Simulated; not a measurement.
**Computed properties of La₂O₃**

La$_{2}$O$_{3}$:
```
La2O3
1.0
    3.94040     0.00000     0.00000
   -1.97020     3.41249     0.00000
    0.00000     0.00000     6.18755
La O
2 3
Direct
  0.66667   0.33333   0.75263
  0.33333   0.66667   0.24737
  0.66667   0.33333   0.35470
  0.33333   0.66667   0.64530
  0.00000   0.00000   0.00000
```

Space group P-3m1 (No. 164), La2O3 or Ni2Al3 type; conventional cell a = b = 3.940 Å, c = 6.188 Å, α = β = 90.00°, γ = 120.00°.

Method: DFT-PBE with PAW potentials. Geometry: relaxed at this level of theory. Other levels are named where they apply.

Cell and energy:

```json
{
  "volume_per_atom": "16.64 Å³",
  "density": "6.50 g/cm³",
  "Formation energy from the elements (no fitted shifts)": "-3.38 eV/atom"
}
```

Electronic structure:

```json
{
  "band_gap": "3.83 eV (indirect)",
  "valence_band_maximum": "on the H–A line, 26 % of the way from H",
  "conduction_band_minimum": "at M (3 equivalent valleys)",
  "smallest_direct_gap_on_the_standard_path": "3.96 eV",
  "electron_effective_mass": "0.74, 2.4, 4.5 mₑ (principal values)",
  "Electron effective mass with spin–orbit coupling": "0.74, 2.4, 4.4 mₑ (principal values)",
  "hole_effective_mass": "1.3, 1.4, 5.0 mₑ (principal values)",
  "Hole effective mass with spin–orbit coupling": "1.1, 3.0, 4.5 mₑ (principal values)",
  "HSE06 gap on the PBE cell": "5.29 eV",
  "Gap with spin–orbit coupling": "3.82 eV"
}
```

Mechanics:

```json
{
 "Bulk modulus (Birch–Murnaghan fit)": "108 GPa",
 "Pressure derivative B′": "3.7",
 "Elastic constants (relaxed ions, GPa)": "C11 = 196, C12 = 118, C13 = 77.5, C14 = 32.4, C33 = 129, C44 = 55.8",
 "mechanical_stability": "stable (all eigenvalues of C positive)",
 "hill_bulk_and_shear_moduli": "114 and 36.5 GPa",
 "Young's modulus": "98.8 GPa",
 "Poisson's ratio": "0.36",
 "debye_temperature_from_the_elastic_constants": "311 K"
}
```

Dielectric response:

```json
{
 "Electronic dielectric constant ε∞ (DFPT)": "4.81 (xx = yy), 4.69 (zz)",
 "Static dielectric constant ε0 (ions relaxed, cell fixed)": "30.7 (xx = yy), 31.1 (zz)",
 "Born charges (a third of the trace)": "La +4.08, O -2.75 to -2.66 e"
}
```

Phonons:

```json
{
 "Highest zone-centre frequency (without LO–TO term)": "52.8 meV",
 "zone_centre_stability": "no imaginary mode at Γ",
 "dynamical_stability_on_the_path": "stable (no imaginary branch)",
 "zero_point_energy": "44.8 meV/atom",
 "Vibrational entropy at 300 K": "27.8 J/(K·mol of atoms)"
}
```

Charges:

```json
{
  "bader_charges": "La +2.02, O -1.39 to -1.32 e"
}
```

Measured values beside these (the calculation is for a static lattice, so differences also hold thermal and zero-point effects unless the basis says static lattice):

| quantity | measured | PBE | basis and source |
|---|---|---|---|
| gap (eV) | 5.50 | 3.83 (3.82 with spin–orbit coupling); HSE06 5.29 | optical gap; temperature not stated; phase assumed; as given in arXiv:1208.0503 |
| a (Å) | 3.934 | 3.940 | room temperature; 300 K; as given in Juan A. Santana, Jaron T. Krogel, Paul R. C. Kent et al., The Journal of Chemical Physics (2016), arXiv:1608.06321 |
| c (Å) | 6.130 | 6.188 | temperature not stated; as given in arXiv:1107.4261 |
| B₀ (GPa) | 113 | 108 | room temperature; 300 K; as given in Juan A. Santana, Jaron T. Krogel, Paul R. C. Kent et al., The Journal of Chemical Physics (2016), arXiv:1608.06321 |
| ΔH_f (eV/atom) | -3.72 | -3.38 | room temperature; 298 K; as given in Yubo Zhang, Daniil A. Kitchaev, Julia Yang et al., npj Computational Materials (2018), doi:10.1038/s41524-018-0065-z |

The PBE relaxation kept the symmetry of its start. The references are the lowest solids computed at this level, not always the standard phases (solids in place of the gases). Scalar-relativistic: spin–orbit coupling is off unless named, which matters more the heavier the elements.

Potentials: the later of the program's two PAW sets.
